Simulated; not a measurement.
Chalcopyrite AgAlSe2, treated with PBEsol (PAW).

Numerical settings: plane-wave cutoff 520 eV, 8×8×8 k mesh, Fermi–Dirac smearing 0.01 eV, no spin polarisation, scalar-relativistic PAW data made under PBE.

Computed at the level's own relaxed cell.

**Question.** Predict the volume per atom, pressure derivative B′ of the bulk modulus and band gap.

**Answer.** 
- volume per atom = 24.05 Å³/atom
- pressure derivative B′ of the bulk modulus = 4.7
- band gap = 1.07 eV

Measured, for comparison: band gap 2.55 eV (temperature not stated, not corrected to a static lattice, direct or pseudo-direct at Γ; as tabulated in Ghosh et al. (2024), arXiv:2401.16805).

Note: the bulk modulus comes from volumes at which shape and atoms were relaxed.

Spin–orbit coupling is not included.

Static lattice: no zero-point or thermal effects.

It cost around 21 core-minutes (rough) of CPU time.
